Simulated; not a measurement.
In the unnamed program at the PBE+D3(BJ) level (PAW), Ge in the diamond structure (Fd-3m) relaxes to a = 5.700 Å. Ge has 4 nearest neighbours from 2.47 Å (tetrahedral).

Electronic character: no gap, with almost no states at the Fermi level (zero-gap or semimetallic).

Measured, for comparison: gap (eV) 0.79 [static lattice; as given in Anna Miglio, Véronique Brousseau-Couture, Emile Godbout et al., npj Computational Materials (2020), arXiv:2011.12765] against 0.00 (no spin–orbit coupling); a (Å) 5.644 [static lattice; 0 K; as given in Daniel Mejia-Rodriguez, S. B. Trickey, Physical review. B. (2018), arXiv:1807.09216] against 5.700. The calculation is for a static lattice.

The cell was relaxed with PBE+D3(BJ) under the symmetry of its start. Scalar-relativistic: spin–orbit coupling is off unless named, which matters more the heavier the elements.

Potentials: the later of the program's two PAW sets.
